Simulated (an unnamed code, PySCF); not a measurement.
For grey tin (α-Sn), LDA (unnamed code, PAW) gives:

| Quantity | Result |
|---|---|
| lattice constant a | 6.472 Å |
| bulk modulus | 44.3 GPa |
| cohesive energy | 3.95 eV/atom |

**Question.** What does MP2 (PySCF, GTH pseudopotentials, Gaussian basis) give for the same quantities?

**Answer.** 
- lattice constant a: 6.444 Å (drops by 0.4 %)
- bulk modulus: 47.3 GPa (increases by 6.8 %)
- cohesive energy: 3.71 eV/atom (shrinks by 0.24 eV/atom)

For comparison: lattice constant a 6.477 Å (measured, static lattice: zero-point anharmonic expansion removed; as tabulated in Mejia-Rodriguez and Trickey (2018), arXiv:1807.09216); bulk modulus 42.8 GPa (measured, 0 K value with the zero-point phonon effect removed; as tabulated in Mejia-Rodriguez and Trickey (2018), arXiv:1807.09216).

Changes are worked out from the printed values.

Unless a cell is named, each level is at its own relaxed cell (LDA 33.89, MP2 33.45 Å³/atom).

Levels without +SOC leave out spin–orbit coupling, which shifts energies and cells of such heavy elements.

The unnamed code's density-functional and Hartree–Fock values are scalar-relativistic unless marked +SOC, with PAW data made under PBE.
